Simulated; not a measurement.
## Ladder of methods for the bulk modulus of tetradymite Bi2Te3

Reference value: 37 GPa (measured, temperature not stated, not corrected to a static lattice, our sources range from 32.5 to 39.5; as tabulated in Toher et al. (2017), arXiv:1611.05714).

**Question.** What do LDA, PBE, PBE+SOC, PBE-D4, rVV10, r²SCAN, r²SCAN+rVV10 give, and how far is each from the reference?

**Answer.** 
```
level (code)           value (GPa)  cell (Å³/atom)  difference (%)
---------------------  -----------  --------------  --------------
LDA                  40.8           32.68           +10.3
PBE                  10.9           36.62             -71
PBE+SOC              21.4           35.91             -42
PBE-D4               37.2           33.64            +0.5
rVV10                32.8           36.16           -11.4
r²SCAN               16.4           36.42             -56
r²SCAN+rVV10         27.4           34.99             -26
```

The levels aren't ranked against this reference (sources at odds).

The measured value isn't corrected to a static lattice, so vibrations enter the comparison. A static lattice is as a rule stiffer than a warm one, by over a tenth in soft solids.  Density-functional levels without +SOC have no spin–orbit coupling. LDA: LDA has no dispersion term either, though it tends to give short spacings of layers, chains or molecules. PBE, PBE+SOC, rVV10, r²SCAN: for a layered or molecular solid the relaxed cell lies over 5 % above the published volume, where the minimum can be shallow. PBE, PBE+SOC, r²SCAN: the cell comes from a level without a dispersion term, which matters for the spacing of layers, chains or molecules. Each level is taken at its own relaxed cell. Cutoffs differ between the levels. The program's density-functional and Hartree–Fock values are scalar-relativistic unless marked +SOC, with PAW data made under PBE.

Differences are worked out from the printed values.

The program is a quantum-chemistry and plane-wave code.
